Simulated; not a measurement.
Consider the following.

GaSb:
```
CELL_PARAMETERS angstrom
      0.00000     3.10690     3.10690
      3.10690     0.00000     3.10690
      3.10690     3.10690     0.00000
ATOMIC_POSITIONS crystal
  Sb 0.75000 0.75000 0.75000
  Ga 0.00000 0.00000 0.00000
```

This is the PBE-relaxed structure.

Q: All from PBE (plane waves, PAW), unless another level is named. Predict the electronic character.

A: no gap, with almost no states at the Fermi level (zero-gap or semimetallic).

Q: And the formation energy from the elements (no fitted shifts)?

A: -16 kJ/mol-atom.

Space group F-43m (zinc blende). The cell was relaxed with PBE under the symmetry of its start. The measured gap is 0.84 eV (E0, Γ; static lattice; as given in arXiv:2302.06325), which this level misses. The references are the lowest solids computed at this level, not always the standard phases. Spin–orbit coupling is left out wherever it is not named.

Potentials: the later of the program's two PAW sets.
